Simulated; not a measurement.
Species: C$_{2}$H$_{5}$N, charge 0, singlet. C2H5N (SMILES C1CN1).
B3LYP-D3(BJ)/def2-TZVP minimum from the program:
```xyz
8

C     -0.0266    -0.3964     0.7404
N     -0.0403     0.8719     0.0001
C     -0.0474    -0.3972    -0.7389
H      0.8868     1.2834    -0.0132
H     -0.9333    -0.6098     1.2927
H     -0.9693    -0.6112    -1.2653
H      0.8882    -0.7010     1.2359
H      0.8531    -0.7023    -1.2597
```

Total energies in hartree. Radicals and triplets start from unrestricted determinants; spin-orbit coupling is neglected. Correlated methods leave the cores frozen. No relativity. Where a partner has so few electrons that a lower coupled-cluster level is exact, that level stands in.

```csv
species,HF/cc-pVTZ,CCSD(T)/cc-pVTZ,HF/cc-pVQZ,CCSD(T)/cc-pVQZ,CCSD(T)/cc-pVDZ,CCSDT(Q)/cc-pVDZ
1: C2H5N (SMILES C1NC1),-133.08993,-133.68935,-133.09931,-133.73008,-133.54656,-133.54816
2: C (triplet),-37.69157,-37.78076,-37.69331,-37.78654,-37.76038,-37.76071
3: N (quartet),-54.40069,-54.51471,-54.40372,-54.52482,-54.47850,-54.47866
4: H (doublet),-0.49981,-0.49981,-0.49995,-0.49995,-0.49928,-0.49928
```

Question: Work out the enthalpy of formation at 298 K (by atomisation, with harmonic B3LYP-D3(BJ) thermal terms and the atoms' measured values of the G2/97 table; no spin-orbit terms) in kcal/mol: take Hartree-Fock from cc-pVQZ, extrapolate the CCSD(T) correlation energy as X^-3 (X = 3, 4), and add CCSDT(Q) - CCSD(T) in cc-pVDZ. The further terms named in the bracket sum to +1.19624 hartree. 1 hartree = 627.51 kcal/mol.

Answer: 
Species 1: correlation (64·(-0.63077) - 27·(-0.59942))/37 = -0.65365; step -0.00160; E1 = -133.09931 + (-0.65365) + (-0.00160) = -133.75456
Species 2: correlation (64·(-0.09323) - 27·(-0.08919))/37 = -0.09618; step -0.00033; E2 = -37.69331 + (-0.09618) + (-0.00033) = -37.78982
Species 3: correlation (64·(-0.12110) - 27·(-0.11402))/37 = -0.12627; step -0.00016; E3 = -54.40372 + (-0.12627) + (-0.00016) = -54.53015
Species 4: correlation (64·(0.00000) - 27·(0.00000))/37 = 0.00000; step +0.00000; E4 = -0.49995 + (0.00000) + (+0.00000) = -0.49995
+1·E1 -2·E2 -1·E3 -5·E4 +1.19624 = 0.05122 hartree = 32.1 kcal/mol. Measured: 30.2 kcal/mol, 126.4 kJ/mol (G2/97 table in ASE (Curtiss et al.)); atomic spin-orbit terms, which the calculations lack, would raise the computed values. The composite differs from it by +1.9 kcal/mol; core, relativistic and spin-orbit terms are not in it.
